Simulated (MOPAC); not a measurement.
**PM3 run of C3H5N (SMILES [C-]#[N+]CC)**

What is the adiabatic ionisation energy of C3H5N at PM3? 

The calculation is run with MOPAC 23.2.5.

3 further runs of the same task are left out: 1 that didn't finish, 2 set aside as unsound or not needed.

**What was measured.**

CRC Handbook of Chemistry and Physics quotes, for the gas at 298.15 K: heat of formation 33.9 kcal/mol.

How close the calculation comes is told below.

## (1) Starting point

The species is C3H5N (9 atoms), meant as a singlet with charge 0. As SMILES, `[C-]#[N+]CC`. All atoms were displaced at random from a relaxed shape. The run starts from this shape.

Bond lengths: C1–N2 1.153 Å, N2–C3 1.405 Å, C3–C4 1.543 Å, C3–H5 1.099 Å, C3–H6 1.092 Å, C4–H7 1.085 Å, C4–H8 1.106 Å, C4–H9 1.073 Å. Some angles: C1–N2–C3 177.6°, N2–C3–C4 111.9°, N2–C3–H5 110.1°, N2–C3–H6 107.9°, C4–C3–H5 108.7°, C4–C3–H6 109.4°, C3–C4–H7 109.0°, C3–C4–H8 108.9°, C3–C4–H9 110.0°, H5–C3–H6 108.6°.

## (2) A structure relaxation at PM3

Input file input.mop:

```
MULLIK DISP GNORM=0.01 CYCLES=300 EF PRECISE PM3 AUX(PRECISION=6) THREADS=1


C      1.213112     0.037379    -2.263082
N      0.847913     0.265830    -1.193444
C      0.397521     0.487001     0.118609
C     -0.723878    -0.495714     0.516796
H      1.229971     0.379033     0.827624
H      0.020265     1.510047     0.176927
H     -0.343917    -1.510304     0.452783
H     -1.579095    -0.363037    -0.172054
H     -1.062628    -0.282702     1.512918
```

Command:

```sh
$ mopac input.mop
```

input.out:

```text
MOPAC v23.2.5
PM3 CALCULATION RESULTS
[...]
 *  GNORM      - EXIT WHEN GRADIENT NORM DROPS BELOW 0.010
[...]
           Empirical Formula: C3 H5 N  =     9 atoms
      MOLECULAR POINT GROUP   :   Cs
[...]
 CYCLE:     1 TIME:   0.008 TIME LEFT:  2.00D  GRAD.:   113.638 HEAT:  51.84125
[...]
 CYCLE:    42 TIME:   0.000 TIME LEFT:  2.00D  GRAD.:     0.007 HEAT:  48.75948
[...]
     SCF FIELD WAS ACHIEVED
[...]
                              SUM =         48.75948 KCAL/MOL = FINAL HEAT OF FORMATION
          TOTAL ENERGY            =       -592.98412 EV
          ELECTRONIC ENERGY       =      -1883.11691 EV
          CORE-CORE REPULSION     =       1290.13279 EV
          COSMO AREA              =        105.69 SQUARE ANGSTROMS
          COSMO VOLUME            =         87.99 CUBIC ANGSTROMS
          GRADIENT NORM           =          0.00704          =       0.00235 PER ATOM
          IONIZATION POTENTIAL    =         11.609523 EV
          HOMO LUMO ENERGIES (EV) =        -11.610  1.487
          NO. OF FILLED LEVELS    =         11
          MOLECULAR WEIGHT        =         55.0792         POINT GROUP:  Cs
[...]
                             CARTESIAN COORDINATES
   1    C        1.246940877     0.059557244    -2.304978090
   2    N        0.856781152     0.250236795    -1.206969207
   3    C        0.375806991     0.479651549     0.135818924
   4    C       -0.727762268    -0.485954493     0.522535405
   5    H        1.244267216     0.389749424     0.817951817
   6    H        0.025712346     1.529633439     0.186654653
   7    H       -0.396571095    -1.532776113     0.495163504
   8    H       -1.605422796    -0.402536236    -0.132457609
   9    H       -1.064861553    -0.277785065     1.546711401
           Empirical Formula: C3 H5 N  =     9 atoms
      MOLECULAR POINT GROUP   :   Cs
[...]
              NET ATOMIC CHARGES AND DIPOLE CONTRIBUTIONS
  ATOM NO.   TYPE          CHARGE      No. of ELECS.   s-Pop       p-Pop
    1          C          -0.128160        4.1282     1.84093     2.28723
    2          N          -0.063756        5.0638     1.40722     3.65654
    3          C           0.045514        3.9545     1.14967     2.80481
    4          C          -0.133061        4.1331     1.14075     2.99231
    5          H           0.058525        0.9415     0.94147
    6          H           0.058523        0.9415     0.94148
    7          H           0.054682        0.9453     0.94532
    8          H           0.054695        0.9453     0.94531
    9          H           0.053039        0.9470     0.94696
 DIPOLE           X         Y         Z       TOTAL
 POINT-CHG.    -0.923     0.263     2.256     2.452
 HYBRID        -0.458     0.226     1.293     1.390
 SUM           -1.381     0.488     3.549     3.839
[...]
 * JOB ENDED NORMALLY *
[...]
```

Run time: 0.12 s. Hardware: 1 thread of Arm Neoverse V2, shared host.

The path in brief:

| step | energy from the first frame kept (eV) | largest force (eV/Å) |
| --- | --- | --- |
| 0 | 0.0000 | 3.5470 |
| 2 | -0.0877 | 1.5718 |
| 4 | -0.1067 | 1.1798 |
| 6 | -0.1275 | 0.5174 |
| 8 | -0.1303 | 0.3546 |
| 10 | -0.1319 | 0.1243 |
| 12 | -0.1325 | 0.0444 |
| 14 | -0.1332 | 0.0971 |
| 16 | -0.1335 | 0.0164 |
| 18 | -0.1336 | 0.0114 |
| 20 | -0.1336 | 0.0057 |
| 22 | -0.1336 | 0.0041 |
| 24 | -0.1336 | 0.0015 |
| 26 | -0.1336 | 0.0009 |
| 28 | -0.1336 | 0.0008 |
| 30 | -0.1336 | 0.0009 |
| 32 | -0.1336 | 0.0011 |
| 34 | -0.1336 | 0.0007 |
| 36 | -0.1336 | 0.0005 |
| 38 | -0.1336 | 0.0007 |
| 40 | -0.1336 | 0.0004 |
| 41 | -0.1336 | 0.0002 |

After the run. Bond lengths: C1–N2 1.181 Å, N2–C3 1.445 Å, C3–C4 1.517 Å, C3–H5 1.108 Å, C3–H6 1.108 Å, C4–H7 1.098 Å, C4–H8 1.098 Å, C4–H9 1.098 Å. Some angles: C1–N2–C3 179.8°, N2–C3–C4 112.2°, N2–C3–H5 107.4°, N2–C3–H6 107.4°, C4–C3–H5 111.2°, C4–C3–H6 111.2°, C3–C4–H7 112.4°, C3–C4–H8 112.4°, C3–C4–H9 109.9°, H5–C3–H6 107.2°.

## (3) The doublet cation: a structure relaxation at PM3

Input file mol.mop:

```
PM3 GNORM=0.05 CYCLES=300 UHF DOUBLET CHARGE=1 DISP THREADS=1 AUX(PRECISION=6)
C3H5N

C      1.246941 +1     0.059557 +1    -2.304978 +1
N      0.856781 +1     0.250237 +1    -1.206969 +1
C      0.375807 +1     0.479652 +1     0.135819 +1
C     -0.727762 +1    -0.485954 +1     0.522535 +1
H      1.244267 +1     0.389749 +1     0.817952 +1
H      0.025712 +1     1.529633 +1     0.186655 +1
H     -0.396571 +1    -1.532776 +1     0.495164 +1
H     -1.605423 +1    -0.402536 +1    -0.132458 +1
H     -1.064862 +1    -0.277785 +1     1.546711 +1
```

Command:

```sh
$ mopac mol.mop
```

mol.out, shortened:

```text
MOPAC v23.2.5
PM3 CALCULATION RESULTS
[...]
 *  GNORM      - EXIT WHEN GRADIENT NORM DROPS BELOW 0.050
[...]
           Empirical Formula: C3 H5 N  =     9 atoms
      MOLECULAR POINT GROUP   :   Cs
[...]
 CYCLE:     1 TIME:   0.000 TIME LEFT:  2.00D  GRAD.:   290.287 HEAT:  310.4021
[...]
 CYCLE:    34 TIME:   0.000 TIME LEFT:  2.00D  GRAD.:     0.039 HEAT:  301.2742
[...]
     SCF FIELD WAS ACHIEVED
[...]
                              SUM =        301.27417 KCAL/MOL = FINAL HEAT OF FORMATION
          TOTAL ENERGY            =       -582.03405 EV
          ELECTRONIC ENERGY       =      -1866.17739 EV
          CORE-CORE REPULSION     =       1284.14334 EV
          COSMO AREA              =        106.43 SQUARE ANGSTROMS
          COSMO VOLUME            =         88.51 CUBIC ANGSTROMS
          GRADIENT NORM           =          0.03911          =       0.01304 PER ATOM
          IONIZATION POTENTIAL    =         17.608898 EV
          ALPHA SOMO LUMO (EV)    =        -17.609 -5.989
          BETA  SOMO LUMO (EV)    =        -17.994-10.210
          NO. OF ALPHA ELECTRONS  =         11
          NO. OF BETA  ELECTRONS  =         10
          MOLECULAR WEIGHT        =         55.0792         POINT GROUP:  Cs
[...]
                             CARTESIAN COORDINATES
[...]
              NET ATOMIC CHARGES AND DIPOLE CONTRIBUTIONS
  ATOM NO.   TYPE          CHARGE      No. of ELECS.   s-Pop       p-Pop
    1          C           0.404141        3.5959     1.88286     1.71300
    2          N           0.035744        4.9643     1.43481     3.52944
    3          C           0.039700        3.9603     1.16922     2.79108
    4          C          -0.159101        4.1591     1.14304     3.01606
    5          H           0.186562        0.8134     0.81344
    6          H           0.186334        0.8137     0.81367
    7          H           0.100913        0.8991     0.89909
    8          H           0.100813        0.8992     0.89919
    9          H           0.104895        0.8951     0.89510
 DIPOLE           X         Y         Z       TOTAL
 POINT-CHG.     1.093     1.011    -0.280     1.515
 HYBRID        -0.314     0.276     1.115     1.191
 SUM            0.779     1.288     0.835     1.721
[...]
                    (S**2)  =    0.755803
[...]
 * JOB ENDED NORMALLY *
[...]
```

It took 0.12 s on 1 thread of Arm Neoverse V2, shared host.

The path in brief:

| step | energy from the first frame kept (eV) | largest force (eV/Å) |
| --- | --- | --- |
| 0 | 0.0000 | 9.5396 |
| 2 | -0.3230 | 1.8940 |
| 4 | -0.3704 | 0.8598 |
| 6 | -0.3882 | 0.1768 |
| 8 | -0.3931 | 0.2988 |
| 10 | -0.3947 | 0.1122 |
| 12 | -0.3952 | 0.0296 |
| 14 | -0.3955 | 0.0566 |
| 16 | -0.3957 | 0.0188 |
| 18 | -0.3958 | 0.0113 |
| 20 | -0.3958 | 0.0117 |
| 22 | -0.3958 | 0.0065 |
| 24 | -0.3958 | 0.0029 |
| 26 | -0.3958 | 0.0333 |
| 28 | -0.3958 | 0.0045 |
| 30 | -0.3958 | 0.0030 |
| 32 | -0.3958 | 0.0017 |
| 33 | -0.3958 | 0.0011 |

After the run. Bond lengths: C1–N2 1.252 Å, N2–C3 1.384 Å, C3–C4 1.502 Å, C3–H5 1.140 Å, C3–H6 1.140 Å, C4–H7 1.102 Å, C4–H8 1.102 Å, C4–H9 1.101 Å. Some angles: C1–N2–C3 177.1°, N2–C3–C4 116.8°, N2–C3–H5 106.5°, N2–C3–H6 106.6°, C4–C3–H5 113.8°, C4–C3–H6 113.8°, C3–C4–H7 112.9°, C3–C4–H8 112.9°, C3–C4–H9 110.0°, H5–C3–H6 97.4°.

## (4) What came out

At PM3:

| quantity | value |
| --- | --- |
| run 1, PM3: total energy at the end | -21.79176 Eh |
| run 1, PM3: dipole moment | 3.84 D |
| run 1, PM3: HOMO energy | -11.61 eV |
| run 1, PM3: LUMO energy | 1.49 eV |
| run 1, PM3: HOMO–LUMO gap | 13.10 eV |
| run 1, PM3: heat of formation | 48.8 kcal/mol |
| doublet cation: total energy at the end | -21.38936 Eh |
| doublet cation: HOMO energy (over α and β) | -17.61 eV |
| doublet cation: heat of formation | 301.3 kcal/mol |
| doublet cation: ⟨S²⟩ | 0.756 |
| adiabatic ionisation energy (to the doublet cation, no zero-point term) | 10.950 eV |

What this shows: The adiabatic ionisation energy (to the doublet cation, no zero-point term) is 10.95 eV (1057 kJ/mol). The optimisation (run 1, PM3) took 41 steps and changed the energy by -0.134 eV. Mulliken charges (run 1, PM3) run from -0.34 on C4 to +0.13 on H5. The measured heat of formation at 298 K is 33.9 kcal/mol (CRC Handbook of Chemistry and Physics); the method is off by +14.9 kcal/mol. The optimisation (doublet cation) took 33 steps and changed the energy by -0.396 eV.
